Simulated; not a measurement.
ZrSe₂:
```cif
data_Se2Zr
_chemical_formula_sum 'Zr1 Se2'
_space_group_name_H-M_alt 'P-3m1'
_space_group_IT_number 164
_space_group_name_Hall '-P 3 2"'
_cell_length_a 3.73585
_cell_length_b 3.73585
_cell_length_c 6.03505
_cell_angle_alpha 90.000
_cell_angle_beta 90.000
_cell_angle_gamma 120.000
loop_
_atom_site_label
_atom_site_type_symbol
_atom_site_symmetry_multiplicity
_atom_site_Wyckoff_symbol
_atom_site_fract_x
_atom_site_fract_y
_atom_site_fract_z
_atom_site_occupancy
Zr1 Zr 1 a 0.00000 0.00000 0.00000 1
Se1 Se 2 d 0.33333 0.66667 0.26482 1
```

Relaxed with PBE+D3(BJ).

Question: Decompose the optical modes at the zone centre into irreducible representations, and say which are infrared and Raman allowed.

Answer: Point group -3m: Γ_opt = A1g + A2u + Eg + Eu. Infrared: A2u, Eu. Raman: A1g, Eg.

Question: Assign frequencies (DFPT, PBE+D3(BJ) (plane waves, PAW)).

Answer: Eu 113, Eg 143, A1g 195, A2u 250 cm⁻¹.

The PBE+D3(BJ) relaxation kept the symmetry of its start; of distortions, only those at the zone centre were tested. No spin polarisation was allowed. The measured gap is 1.18 eV (fundamental, indirect; temperature not stated; sources disagree; as given in Miłosz Rybak, Tomasz Woźniak, Magdalena Birowska et al., Nanomaterials (2022), arXiv:2210.12074), which this level misses. As this level gives no gap, phonon frequencies hold no LO–TO term and depend on the k-mesh and smearing (Fermi–Dirac, 0.1 eV here).

Potentials: the later of the program's two PAW sets.
